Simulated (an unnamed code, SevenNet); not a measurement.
For rock-salt SrSe, the machine-learned potential SevenNet-l3i5 (trained on PBE and PBE+U data) gives:

| Property | Result |
|---|---|
| equilibrium lattice constant a | 6.301 Å |
| bulk modulus B0 | 41.3 GPa |

What does HSE06 in the unnamed code (plane waves, PAW) give for the same quantities?


- lattice constant a: 6.271 Å (drops by 0.5 %)
- bulk modulus: 43.8 GPa (increases by 6.1 %)

For comparison: lattice constant a 6.234 Å (measured, room temperature, not corrected to a static lattice; as tabulated in Lucero et al. (2012), arXiv:1111.4515).

Changes are worked out from the printed values.

Unless a cell is named, each level is at its own relaxed cell (SevenNet-l3i5 31.27, HSE06 30.82 Å³/atom).

The unnamed code's density-functional and Hartree–Fock values are scalar-relativistic unless marked +SOC, with PAW data made under PBE.

The unnamed code is a first-principles code.
